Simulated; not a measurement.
**B₂+ (doublet): correlated methods under varied settings**

Aim: run B₂+ (doublet) at one geometry under a spread of methods and options, and see what each costs and gives.

Method: the settings change from run to run; program: unnamed code, Gaussian basis.

17 further runs of the same task are left out: 1 for a known fault of the program, 5 that didn't finish, 11 set aside as unsound or not needed.

## 1. The system

The geometry is a PBE0/def2-TZVP stationary point (not a proven minimum) of the parent state, kept for this charge and spin.

2 atoms, charge 1, spin multiplicity 2.

Atoms are counted from 1 here; the program's logs count them from 0.

Bond lengths: B1–B2 1.562 Å.

## 2. CCSD on ROHF/def2-SVPD

in.yaml

```yaml
crystal:
  periodic: [false, false, false]
  atoms:
    - {symbol: B, position_ang: [0.000000, 0.000000, 0.000000]}
    - {symbol: B, position_ang: [0.000000, 0.000000, 1.561787]}
basis:
  gaussian: {orbitals: def2-SVPD}
total_charge: 1
magnetization: {spin_polarized: false, initial_magnetization: 1}
correlation: {method: ccsd, electrons: valence}
scf: {lower_state_search: light}
```

Launch:

```
dft run in.yaml --threads 1 --pin off --events-out ev --progress --plain --max-ram 2393MiB
```

Output, cut to the lines that bear on the results:

```text
Functional definition: HF
  name "HF"
  cite "Fock, Z. Phys. 61, 126 (1930) doi:10.1007/BF01340294"
  parent pbe
[...]
400 factors; integrals over basis functions are off by at most 1.2e-3 eV
[...]
mean field -1325.13351821 eV, -48.6977585863 hartree, gradient 2.2e-6 eV, S^2 0.750000; 17 other end points of the search recorded, 0 dependent functions left out
[...]
determinant -1325.13351821 eV, -48.6977585863 hartree, with singles and doubles -1328.74288497 eV, -48.8304003683 hartree
determinant -1324.98242643 eV, -48.6922060660 hartree, with singles and doubles -1328.65311564 eV, -48.8271014064 hartree
determinant -1324.86270700 eV, -48.6878064581 hartree, with singles and doubles -1329.49377319 eV, -48.8579950014 hartree
determinant -1323.92458142 eV, -48.6533309790 hartree, with singles and doubles -1327.55602739 eV, -48.7867841569 hartree
determinant -1323.65808747 eV, -48.6435375070 hartree, with singles and doubles -1327.56285729 eV, -48.7870351511 hartree
determinant -1322.90453581 eV, -48.6158449943 hartree, with singles and doubles -1326.17292052 eV, -48.7359559169 hartree
determinant -1321.74651536 eV, -48.5732885275 hartree, with singles and doubles -1325.53998749 eV, -48.7126960571 hartree
determinant -1325.13351821 eV, -48.6977585863 hartree, with singles and doubles -1328.72359036 eV, -48.8296913045 hartree
determinant -1324.98242643 eV, -48.6922060660 hartree, with singles and doubles -1328.61231022 eV, -48.8256018347 hartree
determinant -1324.86270700 eV, -48.6878064581 hartree, with singles and doubles -1329.49301551 eV, -48.8579671571 hartree
unrestricted determinant -1327.28153128 eV, -48.7766966109 hartree, S^2 1.7038
2 core orbitals not correlated: weight in the atoms' cores, before any rotation towards them, 1.000 or more for the frozen orbitals, at most 0.000 for the correlated occupied ones
reference -1324.86270700 eV, -48.6878064581 hartree; 3, 2 occupied and 35, 36 virtual orbitals, 400 factors
second order -3.37644048 eV of doubles, -0.03995254 eV of singles
cycle   1  -4.63030863 eV  change   -1.3e-7 eV  update   9.1e-7
WARN: the results are in doubt because among natural orbitals full CI differs from the method by -0.186 eV
Total energy: -1329.49301564 eV, -48.8579671619 hartree
In doubt: among natural orbitals full CI differs from the method by -0.186 eV
```

Wall time 9 s (1 thread of Intel Xeon at 2.50GHz, shared host).

From the report: correlation -4.6303 eV; T1 0.045; largest double amplitude 0.42. Mind the lines of doubt at the end of the log.

## 3. CISD/6-31G*

in.yaml

```yaml
crystal:
  periodic: [false, false, false]
  atoms:
    - {symbol: B, position_ang: [0.000000, 0.000000, 0.000000]}
    - {symbol: B, position_ang: [0.000000, 0.000000, 1.561787]}
basis:
  gaussian: {orbitals: "6-31G*", point_charges: [{charge: 1.00, position_ang: [4.918, 0.297, 0.335]}]}
total_charge: 1
magnetization: {spin_polarized: false, initial_magnetization: 1}
hamiltonian: {pseudopotentials: {relativity: scalar}}
correlation: {active_space: {ras: {orbitals: [2, 1, 25], electrons: 5, max_holes: 2, max_particles: 2}, fixed_orbitals: true}}
scf: {lower_state_search: full}
```

Same command.

Output, cut to the lines that bear on the results:

```text
Functional definition: HF
  name "HF"
  cite "Fock, Z. Phys. 61, 126 (1930) doi:10.1007/BF01340294"
  parent pbe
[...]
280 factors; integrals over basis functions are off by at most 1.7e-3 eV
[...]
mean field -1324.17798275 eV, -48.6626433061 hartree, gradient 2.7e-6 eV, S^2 0.750000; 20 other end points of the search recorded, 0 dependent functions left out
reference -1324.17798275 eV, -48.6626433061 hartree; 5, 4 occupied and 25, 26 virtual orbitals, 280 factors
state -1327.93978683 eV, -48.8008870561 hartree
Total energy: -1327.93978683 eV, -48.8008870561 hartree
Relativity: scalar
```

It took 2.8 s on 1 thread of Intel Xeon at 2.50GHz, shared host.

From the report: 7,078 determinants.

## 4. BCCD on UHF/cc-pVTZ

in.yaml

```yaml
crystal:
  periodic: [false, false, false]
  atoms:
    - {symbol: B, position_ang: [0.000000, 0.000000, 0.000000]}
    - {symbol: B, position_ang: [0.000000, 0.000000, 1.561787]}
basis:
  gaussian: {orbitals: cc-pVTZ}
total_charge: 1
magnetization: {spin_polarized: true, initial_magnetization: 1}
hamiltonian: {pseudopotentials: {relativity: none}}
correlation: {method: bccd, electrons: valence}
accuracy: high
```

The command is unchanged.

Output, cut to the lines that bear on the results:

```text
Functional definition: HF
  name "HF"
  cite "Fock, Z. Phys. 61, 126 (1930) doi:10.1007/BF01340294"
  parent pbe
[...]
846 factors; integrals over basis functions are off by at most 3.4e-9 eV
[...]
mean field -1328.82670231 eV, -48.8334805989 hartree, gradient 2.0e-8 eV, S^2 1.691401; 26 other end points of the search recorded, 0 dependent functions left out
determinant -1328.82670231 eV, -48.8334805989 hartree, with singles and doubles -1331.43497482 eV, -48.9293328457 hartree
determinant -1328.06402545 eV, -48.8054527411 hartree, with singles and doubles -1330.74088834 eV, -48.9038256381 hartree
determinant -1327.97061845 eV, -48.8020200973 hartree, with singles and doubles -1330.68683800 eV, -48.9018393245 hartree
determinant -1326.94855446 eV, -48.7644599385 hartree, with singles and doubles -1330.69577968 eV, -48.9021679251 hartree
[...]
determinant -1325.63979278 eV, -48.7163638337 hartree, with singles and doubles -1329.36477454 eV, -48.8532543884 hartree
determinant -1325.48704243 eV, -48.7107503619 hartree, with singles and doubles -1329.50193396 eV, -48.8582949043 hartree
determinant -1325.48613539 eV, -48.7107170289 hartree, with singles and doubles -1329.50530034 eV, -48.8584186164 hartree
2 core orbitals not correlated: weight in the atoms' cores, before any rotation towards them, 1.000 or more for the frozen orbitals, at most 0.000 for the correlated occupied ones
reference -1328.82670231 eV, -48.8334805989 hartree; 3, 2 occupied and 55, 56 virtual orbitals, 846 factors
second order -1.83666698 eV of doubles, -0.00000000 eV of singles
cycle   1  -2.58406620 eV  change   -2.2e-1 eV  update   2.8e-2
[...]
cycle  38  -2.62853539 eV  change  -6.0e-10 eV  update  3.1e-10
WARN: the results are in doubt because among natural orbitals full CI differs from the method by -0.193 eV
Total energy: -1331.45523770 eV, -48.9300774928 hartree
In doubt: among natural orbitals full CI differs from the method by -0.193 eV
```

Wall time 34 s (1 thread of Intel Xeon at 2.50GHz, shared host); peak memory 0.34 GiB.

From the report: ⟨S²⟩ of the determinant 1.691 (pure doublet: 0.75); correlation -2.6285 eV; largest double amplitude 0.21. The determinant is far from a pure spin state, so its energy mixes those of several spin states (harmless only where they are near-degenerate, as at dissociation). Mind the lines of doubt at the end of the log.

## 5. CISD/6-31G*

in.yaml

```yaml
crystal:
  periodic: [false, false, false]
  atoms:
    - {symbol: B, position_ang: [0.000000, 0.000000, 0.000000]}
    - {symbol: B, position_ang: [0.000000, 0.000000, 1.561787]}
basis:
  gaussian: {orbitals: "6-31G*"}
total_charge: 1
magnetization: {spin_polarized: false, initial_magnetization: 1}
correlation: {active_space: {ras: {orbitals: [2, 1, 25], electrons: 5, max_holes: 2, max_particles: 2}, fixed_orbitals: true}}
```

Same command.

Output:

```text
Functional definition: HF
  name "HF"
  cite "Fock, Z. Phys. 61, 126 (1930) doi:10.1007/BF01340294"
  parent pbe
  exchange = exact_x
  correlation = 0
280 factors; integrals over basis functions are off by at most 1.7e-3 eV
mean field evaluation 1: about -1326.1594 eV, gradient 4.9e0 eV
mean field evaluation 2: about -1326.1630 eV, gradient 4.9e0 eV
mean field evaluation 4: about -1326.3293 eV, gradient 4.2e-1 eV
mean field evaluation 8: about -1326.3308 eV, gradient 1.8e-4 eV
mean field evaluation 16: about -1326.4301 eV, gradient 4.1e-1 eV
mean field evaluation 32: about -1326.4621 eV, gradient 1.1e-1 eV
mean field evaluation 64: about -1326.3308 eV, gradient 2.0e-6 eV
mean field evaluation 96: about -1326.5250 eV, gradient 8.7e-2 eV
mean field evaluation 128: about -1326.3063 eV, gradient 1.7e0 eV
mean field -1326.52556938 eV, -48.7489155235 hartree, gradient 1.4e-6 eV, S^2 0.750000; 12 other end points of the search recorded, 0 dependent functions left out
reference -1326.52556938 eV, -48.7489155235 hartree; 5, 4 occupied and 25, 26 virtual orbitals, 280 factors
state -1330.30260094 eV, -48.8877188730 hartree
Total energy: -1330.30260094 eV, -48.8877188730 hartree
```

Wall time 2 s (1 thread of Intel Xeon at 2.50GHz, shared host).

From the report: 3,990 determinants.

## 6. CCSD on UHF/def2-SVPD

in.yaml

```yaml
crystal:
  periodic: [false, false, false]
  atoms:
    - {symbol: B, position_ang: [0.000000, 0.000000, 0.000000]}
    - {symbol: B, position_ang: [0.000000, 0.000000, 1.561787]}
basis:
  gaussian: {orbitals: def2-SVPD}
total_charge: 1
magnetization: {spin_polarized: true, initial_magnetization: 1}
correlation: {method: ccsd, electrons: valence}
scf: {omitted_lower_state_checks: [cluster_reference]}
output: {forces: true}
```

Same command.

Output, cut to the lines that bear on the results:

```text
Functional definition: HF
  name "HF"
  cite "Fock, Z. Phys. 61, 126 (1930) doi:10.1007/BF01340294"
  parent pbe
[...]
400 factors; integrals over basis functions are off by at most 1.2e-3 eV
[...]
mean field -1327.28153128 eV, -48.7766966109 hartree, gradient 2.0e-6 eV, S^2 1.703840; 19 other end points of the search recorded, 0 dependent functions left out
2 core orbitals not correlated: weight in the atoms' cores, before any rotation towards them, 1.000 or more for the frozen orbitals, at most 0.000 for the correlated occupied ones
reference -1327.28153128 eV, -48.7766966109 hartree; 3, 2 occupied and 35, 36 virtual orbitals, 400 factors
second order -1.50028493 eV of doubles, -0.00000000 eV of singles
cycle   1  -1.88181358 eV  change   -3.8e-1 eV  update   6.2e-2
[...]
cycle  22  -2.28591356 eV  change    9.1e-7 eV  update   4.1e-7
WARN: the results are in doubt because among natural orbitals full CI differs from the method by -0.168 eV
[...]
Total energy: -1329.56744484 eV, -48.8607023846 hartree
Atom 0 at     0.000000     0.000000     0.000000 Å, force    -0.000000     0.000000    -3.761828 eV/Å
Atom 1 at     0.000000     0.000000     1.561787 Å, force     0.000000    -0.000000     3.761828 eV/Å
Dipole moment:     0.000000    -0.000000     0.018877 e Å
In doubt: among natural orbitals full CI differs from the method by -0.168 eV
Checks for a lower state left out: cluster_reference
```

It took 5.5 s on 1 thread of Intel Xeon at 2.50GHz, shared host.

From the report: ⟨S²⟩ of the determinant 1.704 (pure doublet: 0.75); correlation -2.2859 eV; T1 0.058; largest double amplitude 0.15. The determinant is far from a pure spin state, so its energy mixes those of several spin states (harmless only where they are near-degenerate, as at dissociation). The program marks this result as in doubt; its last lines say why.

(Part 1 of 2 ends here.)
